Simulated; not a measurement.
For 1T (CdI2-type) HfSe₂, LDA (PAW) gives:

```
Quantity                      Value
-------------------  --------------
lattice parameter a         3.666 Å
lattice parameter c         5.994 Å
formation enthalpy   -1.322 eV/atom
```

**Question.** What does HSE06 (plane waves, PAW) give for the same quantities?

**Answer.** 
- lattice constant a: 3.770 Å (increases by 2.8 %)
- lattice parameter c: 6.838 Å (goes up by 14 %)
- formation enthalpy: -1.538 eV/atom (moves by -0.216 eV/atom)

For comparison: lattice constant a 3.748 Å (measured, temperature not stated, no zero-point or thermal correction; as tabulated in Björkman (2014), arXiv:1406.2436); lattice parameter c 6.153 Å (measured, temperature not stated, zero-point anharmonic expansion removed (computed with revB86b-DF2); no thermal correction; as tabulated in Björkman (2014), arXiv:1406.2436).

Changes are worked out from the printed values.

Unless a cell is named, each level is at its own relaxed cell (LDA 23.26, HSE06 28.06 Å³/atom).

Levels without +SOC leave out spin–orbit coupling, which shifts energies and cells of such heavy elements.

Caveats: LDA has no dispersion term either, though it tends to give short spacings of layers, chains or molecules (LDA); the cell comes from a level without a dispersion term, which matters for the spacing of layers, chains or molecules (HSE06). The program's density-functional and Hartree–Fock values are scalar-relativistic unless marked +SOC, with PAW data made under PBE.
